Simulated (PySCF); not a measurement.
## Working out the ionisation energy of Ar

Ar [Ar] (1S) → Ar+ [Ne] 3s2 3p5 (2P). Calculation: PySCF 2.14, in x2c-QZVPPall with one added diffuse shell each of s, p, d, f type (10s7p5d3f1g, 86 functions); scalar relativity by spin-free X2C-1e. Frozen: 1s2. Energies in hartree (1 hartree = 27.21139 eV):

```
            part   Ar (lower)  Ar+ (upper)
             UHF  -528.631963  -528.098046
CCSD correlation    -0.429967    -0.389046
             (T)    -0.010498    -0.008175
```

Task: What does Hartree-Fock give?

Result: (-528.098046) − (-528.631963) = 0.533917 hartree = 14.529 eV.

Task: What do CCSD and CCSD(T) give?

Result: The CCSD correlation energies differ by 0.040921 hartree = 1.114 eV and the triples by 0.002323 hartree = 0.063 eV, so CCSD gives 15.643 eV and CCSD(T) 15.706 eV.

Measured between the centres of the two terms (NIST): 15.819 eV, so CCSD(T) (valence and next inner shell) is off by -0.113 eV.

What remains against the reference includes basis incompleteness, the frozen core and higher excitations.
